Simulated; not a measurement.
## Property card for FeI$_{2}$

FeI2:
```yaml
crystal:
  lattice:
    - [3.90197, 0.00000, 0.00000]
    - [-1.95099, 3.37921, 0.00000]
    - [0.00000, 0.00000, 13.40361]
  atoms:
    - { symbol: Fe, position: [0.00000, 0.00000, 0.00000] }
    - { symbol: I, position: [0.33333, 0.66667, 0.11959] }
    - { symbol: I, position: [0.66667, 0.33333, 0.38041] }
    - { symbol: Fe, position: [0.00000, 0.00000, 0.50000] }
    - { symbol: I, position: [0.33333, 0.66667, 0.61959] }
    - { symbol: I, position: [0.66667, 0.33333, 0.88041] }
```
The run is spin-polarised; directions of the spins, atom by atom: ↑ ↑ ↓ ↓ ↓ ↑.

Space group P-3m1 (No. 164), CdI2 type; conventional cell a = 3.902 Å, b = 3.902 Å, c = 6.702 Å, α = 90.00°, β = 90.00°, γ = 120.00°.

Method: the unnamed program at the PBEsol level (PAW). Structure relaxed to zero pressure with the same functional. Other levels are named where they apply.

Cell and energy:

* **Volume per atom**: 29.46 Å³
* **Density**: 5.82 g/cm³
* **Formation energy from the elements (no fitted shifts)**: -0.051 eV/atom

Electronic structure:

* **Electronic character**: metallic (no gap)
* **Density of states at the Fermi level**: 0.65 states/eV per atom (mean over ±0.08 eV)

Magnetism:

Magnetic order: antiferromagnetic
Net moment: 0.00 μB per atom

Measured values beside these (the calculation is for a static lattice, so differences also hold thermal and zero-point effects unless the basis says static lattice):

| quantity | measured | PBEsol | basis and source |
|---|---|---|---|
| ΔH_f (eV/atom) | -0.36 | -0.05 | room temperature; 298 K; as given in Amanda Wang, Ryan Kingsbury, Matthew McDermott et al., Scientific Reports (2021), doi:10.1038/s41598-021-94550-5 |

The workflow started from a Materials Project entry (that database holds measured and hypothetical structures alike); the Crystallography Open Database files this formula in space group No. 164, but the cells were not matched. Whether it is the stable phase at ambient conditions was not checked. Symmetry was held in the PBEsol relaxation, as lowered by the spin order; its stability against distortions is not shown here. Spin order of the final state: antiferromagnetic, chosen from 5 collinear starts compared on coarse meshes (ties went to the first, and starts can fall back to one state), not a proven ground state. No Hubbard U is applied. A crystal of weakly bound layers computed without a dispersion correction: the cell and the soft elastic constants depend strongly on that. The compound may be a true metal, but semilocal functionals without U, or a wrong spin order, can also close a gap. Point labels and valley counts follow the cell and symmetry of the run, lower than the named group. The references are the lowest solids computed at this level, not always the standard phases. Spin–orbit coupling is left out wherever it is not named.

Potentials: the later of the program's two PAW sets.
